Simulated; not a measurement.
**AlHO (singlet): correlated methods under varied settings at scale of all distances = 1.000**

What do other methods and options give for AlHO (singlet) at this geometry, and how long do they take?

The runs use an electronic-structure code, Gaussian basis; the settings change from run to run.

27 further runs of the same task are left out: 18 for a known fault of the program, 5 that didn't finish, 4 set aside as unsound or not needed.

### Step 1. What is computed

The geometry derives from a PBE0/def2-TZVP stationary point (not a proven minimum). All distances are scaled together.

3 atoms, charge 0, spin multiplicity 1.

Atoms are counted from 1 here; the program's logs count them from 0.

Bond lengths: Al1–O2 1.674 Å, O2–H3 0.950 Å. Angles: Al1–O2–H3 180.0°.

Coordinates:

| atom | x (Å) | y (Å) | z (Å) |
| --- | --- | --- | --- |
| Al1 | 0.00000 | 0.00000 | 1.43299 |
| O2 | 0.00000 | 0.00000 | -0.24148 |
| H3 | 0.00000 | 0.00000 | -1.19151 |

### Step 2. BCCD on UHF/6-31G

The input, in.yaml:

```yaml
crystal:
  periodic: [false, false, false]
  atoms:
    - {symbol: Al, position_ang: [0.000000, 0.000000, 1.432992]}
    - {symbol: O, position_ang: [0.000000, 0.000000, -0.241478]}
    - {symbol: H, position_ang: [0.000000, 0.000000, -1.191514]}
basis:
  gaussian: {orbitals: 6-31G}
magnetization: {spin_polarized: true, initial_magnetization: 0}
correlation: {method: bccd, electrons: all}
```

Command:

```bash
$ dft run in.yaml --threads 1 --pin off --events-out ev --progress --plain --max-ram 2393MiB
```

Output:

```text
Functional definition: HF
  name "HF"
  cite "Fock, Z. Phys. 61, 126 (1930) doi:10.1007/BF01340294"
  parent pbe
  exchange = exact_x
  correlation = 0
246 factors; integrals over basis functions are off by at most 3.0e-4 eV
mean field evaluation 1: about -8633.0286 eV, gradient 2.6e1 eV
mean field evaluation 2: about -8633.0331 eV, gradient 2.6e1 eV
mean field evaluation 4: about -8635.8044 eV, gradient 9.9e-1 eV
mean field evaluation 8: about -8635.8178 eV, gradient 7.3e-4 eV
mean field evaluation 16: about -8634.5034 eV, gradient 4.7e0 eV
mean field -8635.81782677 eV, -317.3604515661 hartree, gradient 2.6e-6 eV, S^2 0.000000; 2 other end points of the search recorded, 0 dependent functions left out
reference -8635.81782677 eV, -317.3604515661 hartree; 11, 11 occupied and 13, 13 virtual orbitals, 246 factors
second order -4.27047160 eV of doubles, -0.00000000 eV of singles
cycle   1  -4.31711351 eV  change   -4.7e-2 eV  update   8.8e-2
cycle   2  -4.50350351 eV  change   -1.9e-1 eV  update   3.3e-2
cycle   3  -4.57480086 eV  change   -7.1e-2 eV  update   2.0e-2
cycle   4  -4.56942895 eV  change    5.4e-3 eV  update   3.8e-3
cycle   5  -4.56715614 eV  change    2.3e-3 eV  update   1.5e-3
cycle   6  -4.56697242 eV  change    1.8e-4 eV  update   4.7e-4
cycle   7  -4.56672818 eV  change    2.4e-4 eV  update   1.3e-4
cycle   8  -4.56669483 eV  change    3.3e-5 eV  update   2.6e-5
cycle   9  -4.56670190 eV  change   -7.1e-6 eV  update   7.3e-6
Total energy: -8640.38452867 eV, -317.5282747656 hartree
```

It took 1 s on 1 thread of AMD EPYC 7R43, shared host.

From the report: ⟨S²⟩ of the determinant 0.000 (pure singlet: 0.00); correlation -4.5667 eV; largest double amplitude 0.10.

### Step 3. BCCD(T) on RHF/def2-SVPD

Changes to in.yaml since step 2:

```diff
@@ -7,4 +7,5 @@
 basis:
-  gaussian: {orbitals: 6-31G}
-magnetization: {spin_polarized: true, initial_magnetization: 0}
-correlation: {method: bccd, electrons: all}
+  gaussian: {orbitals: def2-SVPD}
+magnetization: {spin_polarized: false}
+correlation: {method: bccd_t, electrons: valence}
+output: {forces: true}
```

Launched as before.

Output (excerpt; [...] marks lines left out):

```text
Functional definition: HF
  name "HF"
  cite "Fock, Z. Phys. 61, 126 (1930) doi:10.1007/BF01340294"
  parent pbe
[...]
512 factors; integrals over basis functions are off by at most 1.1e-3 eV
[...]
mean field -8633.47529968 eV, -317.2743652833 hartree, gradient 1.2e-6 eV, S^2 0.000000; 0 other end points of the search recorded, 0 dependent functions left out
6 core orbitals not correlated: weight in the atoms' cores, before any rotation towards them, 1.000 or more for the frozen orbitals, at most 0.000 for the correlated occupied ones
reference -8633.47529968 eV, -317.2743652833 hartree; 5, 5 occupied and 44, 44 virtual orbitals, 512 factors
second order -6.81052665 eV of doubles, -0.00000000 eV of singles
cycle   1  -6.90265135 eV  change   -9.2e-2 eV  update   9.0e-2
[...]
cycle  10  -7.19028101 eV  change   -1.7e-6 eV  update   5.5e-6
perturbative correction -0.22397168 eV, -0.0082308075 hartree
[...]
Total energy: -8640.88955237 eV, -317.5468340442 hartree
Atom 0 at     0.000000     0.000000     1.432992 Å, force    -0.000000     0.000000     1.091243 eV/Å
Atom 1 at     0.000000     0.000000    -0.241478 Å, force    -0.000000     0.000000    -0.813270 eV/Å
Atom 2 at     0.000000     0.000000    -1.191514 Å, force    -0.000000    -0.000000    -0.277974 eV/Å
Dipole moment:    -0.000000     0.000000    -0.208446 e Å
```

It took 3.1 s on 1 thread of AMD EPYC 7R43, shared host.

From the report: correlation -7.4143 eV; largest double amplitude 0.12.

### Step 4. MP2 on RHF/6-31G

Changes to in.yaml since step 3:

```diff
@@ -7,5 +7,5 @@
 basis:
-  gaussian: {orbitals: def2-SVPD}
+  gaussian: {orbitals: 6-31G}
 magnetization: {spin_polarized: false}
-correlation: {method: bccd_t, electrons: valence}
-output: {forces: true}
+correlation: {method: mp2, electrons: outside_noble_gas}
+scf: {lower_state_search: full}
```

Launched as before.

Output:

```text
Functional definition: HF
  name "HF"
  cite "Fock, Z. Phys. 61, 126 (1930) doi:10.1007/BF01340294"
  parent pbe
  exchange = exact_x
  correlation = 0
246 factors; integrals over basis functions are off by at most 3.0e-4 eV
mean field evaluation 1: about -8633.0286 eV, gradient 3.7e1 eV
mean field evaluation 2: about -8633.0331 eV, gradient 3.7e1 eV
mean field evaluation 4: about -8635.8044 eV, gradient 1.4e0 eV
mean field evaluation 8: about -8635.8178 eV, gradient 7.5e-4 eV
mean field -8635.81782677 eV, -317.3604515661 hartree, gradient 3.4e-6 eV, S^2 0.000000; 0 other end points of the search recorded, 0 dependent functions left out
6 core orbitals not correlated: weight in the atoms' cores, before any rotation towards them, 1.000 or more for the frozen orbitals, at most 0.000 for the correlated occupied ones
reference -8635.81782677 eV, -317.3604515661 hartree; 5, 5 occupied and 13, 13 virtual orbitals, 246 factors
second order -4.14643437 eV of doubles, -0.00000000 eV of singles
Total energy: -8639.96426113 eV, -317.5128302185 hartree
```

Run time: 0.21 s. Hardware: 1 thread of AMD EPYC 7R43, shared host.

### Step 5. HF/6-31++G**

The input, in.yaml:

```yaml
crystal:
  periodic: [false, false, false]
  atoms:
    - {symbol: Al, position_ang: [0.000000, 0.000000, 1.432992]}
    - {symbol: O, position_ang: [0.000000, 0.000000, -0.241478]}
    - {symbol: H, position_ang: [0.000000, 0.000000, -1.191514]}
basis:
  gaussian: {orbitals: "6-31++G**"}
magnetization: {spin_polarized: true, initial_magnetization: 0}
hamiltonian: {xc: hf}
output: {orbitals: {seedname: orbitals}}
```

The command is unchanged.

Output:

```text
Functional definition: HF
  name "HF"
  cite "Fock, Z. Phys. 61, 126 (1930) doi:10.1007/BF01340294"
  parent pbe
  exchange = exact_x
  correlation = 0
403 factors; integrals over basis functions are off by at most 1.2e-3 eV
mean field evaluation 1: about -8633.2715 eV, gradient 3.0e1 eV
mean field evaluation 2: about -8633.2857 eV, gradient 3.0e1 eV
mean field evaluation 4: about -8636.7933 eV, gradient 1.4e0 eV
mean field evaluation 8: about -8636.8218 eV, gradient 1.6e-3 eV
mean field evaluation 16: about -8636.7879 eV, gradient 4.2e-1 eV
mean field evaluation 32: about -8622.8721 eV, gradient 1.2e1 eV
mean field -8636.82180320 eV, -317.3973470197 hartree, gradient 7.8e-6 eV, S^2 0.000000; 0 other end points of the search recorded, 0 dependent functions left out
reference -8636.82180320 eV, -317.3973470197 hartree; 11, 11 occupied and 37, 37 virtual orbitals, 403 factors
Total energy: -8636.82180320 eV, -317.3973470197 hartree
```

Run time: 0.57 s. Hardware: 1 thread of AMD EPYC 7R43, shared host.

From the report: ⟨S²⟩ of the determinant 0.000 (pure singlet: 0.00).

### Step 6. HF/6-31G

Changes to in.yaml since step 5:

```diff
@@ -7,5 +7,5 @@
 basis:
-  gaussian: {orbitals: "6-31++G**"}
-magnetization: {spin_polarized: true, initial_magnetization: 0}
+  gaussian: {orbitals: 6-31G}
+magnetization: {spin_polarized: false}
 hamiltonian: {xc: hf}
-output: {orbitals: {seedname: orbitals}}
+output: {forces: true, orbitals: {seedname: orbitals}}
```

Same command.

Output (excerpt; [...] marks lines left out):

```text
Functional definition: HF
  name "HF"
  cite "Fock, Z. Phys. 61, 126 (1930) doi:10.1007/BF01340294"
  parent pbe
[...]
246 factors; integrals over basis functions are off by at most 3.0e-4 eV
[...]
mean field -8635.81782677 eV, -317.3604515661 hartree, gradient 1.5e-5 eV, S^2 0.000000; 0 other end points of the search recorded, 0 dependent functions left out
[...]
reference -8635.81782677 eV, -317.3604515661 hartree; 11, 11 occupied and 13, 13 virtual orbitals, 246 factors
Total energy: -8635.81782677 eV, -317.3604515661 hartree
Atom 0 at     0.000000     0.000000     1.432992 Å, force     0.000000     0.000000     0.583071 eV/Å
Atom 1 at     0.000000     0.000000    -0.241478 Å, force    -0.000000     0.000000    -1.388960 eV/Å
Atom 2 at     0.000000     0.000000    -1.191514 Å, force     0.000000    -0.000000     0.805889 eV/Å
Dipole moment:    -0.000000     0.000000    -0.278179 e Å
```

Wall time 0.27 s (1 thread of AMD EPYC 7R43, shared host).

### Step 7. CCSD/6-31G

Changes to in.yaml since step 6:

```diff
@@ -9,3 +9,5 @@
 magnetization: {spin_polarized: false}
-hamiltonian: {xc: hf}
-output: {forces: true, orbitals: {seedname: orbitals}}
+hamiltonian: {xc: {name: r2SCAN}}
+correlation: {method: ccsd, electrons: valence}
+accuracy: high
+scf: {lower_state_search: off}
```

Launched as before.

Output (excerpt; [...] marks lines left out):

```text
Functional definition: r2SCAN
  name "r2SCAN"
  cite "Furness, Kaplan, Ning, Perdew & Sun, J. Phys. Chem. Lett. 11, 8208 (2020) doi:10.1021/acs.jpclett.0c02405"
  cite "Furness, Kaplan, Ning, Perdew & Sun, J. Phys. Chem. Lett. 11, 9248 (2020) doi:10.1021/acs.jpclett.0c03077"
  parent r2scan
[...]
463 factors; integrals over basis functions are off by at most 3.7e-9 eV
[...]
mean field -8657.98886792 eV, -318.1752223004 hartree, gradient 2.3e-8 eV, S^2 0.000000; 0 other end points of the search recorded, 0 dependent functions left out
6 core orbitals not correlated: weight in the atoms' cores, before any rotation towards them, 1.000 or more for the frozen orbitals, at most 0.000 for the correlated occupied ones
reference -8635.51703555 eV, -317.3493976926 hartree; 5, 5 occupied and 13, 13 virtual orbitals, 463 factors
second order -4.49245241 eV of doubles, -0.19766249 eV of singles
cycle   1  -4.38962319 eV  change    2.9e-1 eV  update   1.0e-1
[...]
cycle  19  -4.70716444 eV  change  -1.1e-10 eV  update  9.0e-10
Total energy: -8640.22419998 eV, -317.5223827950 hartree
Checks for a lower state left out: stability, starts, cluster_reference, orbital_swaps, neighbouring_geometries, increment
```

It took 2.2 s on 1 thread of AMD EPYC 7R43, shared host.

From the report: correlation -4.7072 eV; T1 0.013; largest double amplitude 0.10. The orbitals are Kohn-Sham ones, so correlation energy and T1 don't compare with those on Hartree-Fock orbitals.

### Step 8. CISD/6-31G

The input, in.yaml:

```yaml
crystal:
  periodic: [false, false, false]
  atoms:
    - {symbol: Al, position_ang: [0.000000, 0.000000, 1.432992]}
    - {symbol: O, position_ang: [0.000000, 0.000000, -0.241478]}
    - {symbol: H, position_ang: [0.000000, 0.000000, -1.191514]}
basis:
  gaussian: {orbitals: 6-31G}
correlation: {active_space: {ras: {orbitals: [5, 0, 13], electrons: 10, max_holes: 2, max_particles: 2}, fixed_orbitals: true}}
accuracy: high
```

Launched as before.

Output:

```text
Functional definition: HF
  name "HF"
  cite "Fock, Z. Phys. 61, 126 (1930) doi:10.1007/BF01340294"
  parent pbe
  exchange = exact_x
  correlation = 0
463 factors; integrals over basis functions are off by at most 3.7e-9 eV
mean field evaluation 1: about -8633.0282 eV, gradient 3.7e1 eV
mean field evaluation 2: about -8633.0332 eV, gradient 3.7e1 eV
mean field evaluation 4: about -8635.8048 eV, gradient 1.4e0 eV
mean field evaluation 8: about -8635.8180 eV, gradient 7.1e-4 eV
mean field -8635.81804458 eV, -317.3604595707 hartree, gradient 2.0e-8 eV, S^2 0.000000; 0 other end points of the search recorded, 0 dependent functions left out
reference -8635.81804458 eV, -317.3604595707 hartree; 11, 11 occupied and 13, 13 virtual orbitals, 463 factors
state -8639.98510609 eV, -317.5135962566 hartree
Total energy: -8639.98510609 eV, -317.5135962566 hartree
```

Wall time 0.79 s (1 thread of AMD EPYC 7R43, shared host).

From the report: 1,764 determinants.

### Step 9. CCSD(T) on RHF/6-31G

Changes to in.yaml since step 8:

```diff
@@ -8,3 +8,4 @@
   gaussian: {orbitals: 6-31G}
-correlation: {active_space: {ras: {orbitals: [5, 0, 13], electrons: 10, max_holes: 2, max_particles: 2}, fixed_orbitals: true}}
+magnetization: {spin_polarized: false}
+correlation: {method: ccsd_t, electrons: outside_noble_gas}
 accuracy: high
```

Launched as before.

Output (excerpt; [...] marks lines left out):

```text
Functional definition: HF
  name "HF"
  cite "Fock, Z. Phys. 61, 126 (1930) doi:10.1007/BF01340294"
  parent pbe
[...]
463 factors; integrals over basis functions are off by at most 3.7e-9 eV
[...]
mean field -8635.81804458 eV, -317.3604595707 hartree, gradient 2.0e-8 eV, S^2 0.000000; 0 other end points of the search recorded, 0 dependent functions left out
6 core orbitals not correlated: weight in the atoms' cores, before any rotation towards them, 1.000 or more for the frozen orbitals, at most 0.000 for the correlated occupied ones
reference -8635.81804458 eV, -317.3604595707 hartree; 5, 5 occupied and 13, 13 virtual orbitals, 463 factors
second order -4.14651234 eV of doubles, -0.00000000 eV of singles
cycle   1  -4.20249579 eV  change   -5.6e-2 eV  update   8.8e-2
[...]
cycle  20  -4.47106996 eV  change   9.0e-11 eV  update  3.7e-10
perturbative correction -0.07354596 eV, -0.0027027642 hartree
Total energy: -8640.36266050 eV, -317.5274711252 hartree
```

Wall time 0.64 s (1 thread of AMD EPYC 7R43, shared host).

From the report: correlation -4.5446 eV; T1 0.021; largest double amplitude 0.10.

### Step 10. CASCI(12,8)/6-31G

Changes to in.yaml since step 9:

```diff
@@ -8,4 +8,4 @@
   gaussian: {orbitals: 6-31G}
-magnetization: {spin_polarized: false}
-correlation: {method: ccsd_t, electrons: outside_noble_gas}
-accuracy: high
+hamiltonian: {pseudopotentials: {relativity: none}}
+correlation: {active_space: {window: {electrons: 12, orbitals: 8}, fixed_orbitals: true}}
+output: {forces: true}
```

The command is unchanged.

Output (excerpt; [...] marks lines left out):

```text
Functional definition: HF
  name "HF"
  cite "Fock, Z. Phys. 61, 126 (1930) doi:10.1007/BF01340294"
  parent pbe
[...]
246 factors; integrals over basis functions are off by at most 3.0e-4 eV
[...]
mean field -8635.81782677 eV, -317.3604515661 hartree, gradient 3.4e-6 eV, S^2 0.000000; 0 other end points of the search recorded, 0 dependent functions left out
reference -8635.81782677 eV, -317.3604515661 hartree; 11, 11 occupied and 13, 13 virtual orbitals, 246 factors
state -8636.13436093 eV, -317.3720839820 hartree
[...]
WARN: the results are in doubt because the space or a class takes a part of the degenerate orbitals at -87.2443 eV
Total energy: -8636.13436093 eV, -317.3720839820 hartree
Atom 0 at     0.000000     0.000000     1.432992 Å, force     0.000000    -0.000000     0.706280 eV/Å
Atom 1 at     0.000000     0.000000    -0.241478 Å, force    -0.000000     0.000000    -1.477306 eV/Å
Atom 2 at     0.000000     0.000000    -1.191514 Å, force     0.000000    -0.000000     0.771026 eV/Å
Dipole moment:    -0.000000    -0.000000    -0.271435 e Å
In doubt: the space or a class takes a part of the degenerate orbitals at -87.2443 eV
```

It took 0.33 s on 1 thread of AMD EPYC 7R43, shared host.

From the report: 202 determinants; active occupations 2.00, 2.00, 2.00, 2.00, 2.00, 1.96, 0.02, 0.02. Mind the lines of doubt at the end of the log.

### Step 11. All runs side by side

Where basis and cores are those of an earlier FCI/6-31G run (-8640.3848 eV), and the state is the same kind, the miss against it is given. † marks a result that the program doubts.

| level | correlated | functions | energy (eV) | from FCI (meV) | time |
| --- | --- | --- | --- | --- | --- |
| BCCD on UHF/6-31G | all | 24 | -8640.3845 |  | 1 s |
| BCCD(T) on RHF/def2-SVPD | valence | 55 | -8640.8896 |  | 3.1 s |
| MP2 on RHF/6-31G | outside noble gas | 24 | -8639.9643 | 420.6 | 0.21 s |
| HF/6-31++G** |  | 48 | -8636.8218 |  | 0.57 s |
| HF/6-31G |  | 24 | -8635.8178 | 4567.0 | 0.27 s |
| CCSD/6-31G (on r2SCAN orbitals) | valence | 24 | -8640.2242 | 160.6 | 2.2 s |
| CISD/6-31G | outside noble gas | 24 | -8639.9851 | 399.7 | 0.79 s |
| CCSD(T) on RHF/6-31G | outside noble gas | 24 | -8640.3627 | 22.2 | 0.64 s |
| CASCI(12,8)/6-31G † |  | 24 | -8636.1344 |  | 0.33 s |

### Step 12. Results

| quantity | value |
| --- | --- |
| runs | 9 |
| quickest | MP2 on RHF/6-31G, 0.21 s |
| slowest | BCCD(T) on RHF/def2-SVPD, 3.1 s |

**Reading.** Total energies in different bases, with other cores or another treatment of relativity can't be set against each other. BCCD(T) on RHF/def2-SVPD took 15 times as long as MP2 on RHF/6-31G; the jobs differ in more than the method. Among the correlated runs with a miss given, it spans +22 to +421 meV. Hartree-Fock, CASSCF and CASCI lack dynamic correlation by design. Cores frozen from Kohn-Sham orbitals shift the total energy.
